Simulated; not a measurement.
In r²SCAN in a plane-wave PAW code, CaSe in the rock salt structure (Fm-3m) relaxes to a = 5.935 Å. Ca has 6 nearest neighbours from 2.97 Å (octahedral); Se has 6 nearest neighbours from 2.97 Å (octahedral). Its formation energy from the elements is -2.32 eV/atom, with no fitted shifts.

The Kohn–Sham gap is 2.52 eV (indirect). The valence maximum lies at Γ and the conduction minimum at X (3 equivalent valleys). HSE06 on the same cell gives 3.00 eV. Gap from r²SCAN with spin–orbit coupling: 2.39 eV. The electron mass is 0.29, 0.29, 1.4 mₑ (principal values).

An equation-of-state fit gives a bulk modulus of 52.0 GPa. The relaxed-ion elastic constants in GPa are C11 = 116, C12 = 19.9, C44 = 29.8. The elastic constants imply a Debye temperature near 343 K. Perturbation theory gives ε∞ = 5.08. Letting the ions move raises it to ε0 = 11.1. Born charges are Ca +2.33, Se -2.33 e. The phonon dispersion is stable (no imaginary branch). Without the LO–TO term the highest mode at Γ lies at 180 cm⁻¹. Bader charges are Ca +1.51, Se -1.51 e.

Measured, for comparison: gap (eV) 3.85 [indirect; temperature not stated; as given in arXiv:2211.14644] against 2.52 (2.39 with spin–orbit coupling); HSE06 3.00; a (Å) 5.916 [room temperature; as given in M J Lucero, T M Henderson, G E Scuseria, Journal of Physics Condensed Matter (2012), arXiv:1111.4515] against 5.935; B₀ (GPa) 51.0 [temperature not stated; as given in S. C. Rakesh Roshan, N. Yedukondalu, Rajmohan Muthaiah et al., ACS Applied Energy Materials (2021), arXiv:2110.13857] against 52.0. The calculation is for a static lattice.

The cell was relaxed with r²SCAN under the symmetry of its start. The references are the lowest solids computed at this level, not always the standard phases. Spin–orbit coupling is left out wherever it is not named.

Potentials: the later of the program's two PAW sets.
